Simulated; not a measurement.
Task: Na (bcc (W type), space group No. 229) is relaxed with PBEsol in a plane-wave PAW code. What lattice parameters of the conventional cell result?

Result: a = 4.171 Å.

Measured, for comparison: a (Å) 4.214 [static lattice; 0 K; as given in Daniel Mejia-Rodriguez, S. B. Trickey, Physical review. B. (2018), arXiv:1807.09216] against 4.171. The calculation is for a static lattice.

Space group Im-3m (bcc (W type)). The PBEsol relaxation kept the symmetry of its start.

Potentials: the earlier of the program's two PAW sets. The files were generated under PBE; for other functionals the program regenerates the frozen cores, and for LDA and PBEsol the local potential too.
